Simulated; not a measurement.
Q: P (black phosphorus, space group No. 64) is relaxed with plane-wave PAW r²SCAN+D4. What lattice parameters of the conventional cell result?

A: a = 3.298 Å, b = 10.688 Å, c = 4.473 Å.

Q: Give the free coordinates with the occupied sites.

A: In one choice of origin and axes:

```csv
atom,site,symmetry,x,y,z
P,8f,m..,0.0000,0.4012,0.4144
```

Q: Is it a metal or does it have a gap at this level?

A: No gap at this level.

Measured, for comparison: gap (eV) 0.35 [temperature not stated; as given in arXiv:1807.05623] against 0.00. The calculation is for a static lattice.

Space group Cmce (black phosphorus). The cell was relaxed with r²SCAN+D4 under the symmetry of its start; of distortions, only those at the zone centre were tested.

Potentials: the later of the program's two PAW sets.
